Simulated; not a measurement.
Question: Li (bcc (W type), space group No. 229) is relaxed with the unnamed program at the r²SCAN level (PAW). What lattice parameters of the conventional cell result?

Answer: a = 3.477 Å.

Measured, for comparison: a (Å) 3.449 [static lattice; 0 K; as given in Gábor I. Csonka, John P. Perdew, Adrienn Ruzsinszky et al., Physical Review B (2009), arXiv:0903.4037] against 3.477. The calculation is for a static lattice.

Space group Im-3m (bcc (W type)). Symmetry was held in the r²SCAN relaxation.

Potentials: the later of the program's two PAW sets.
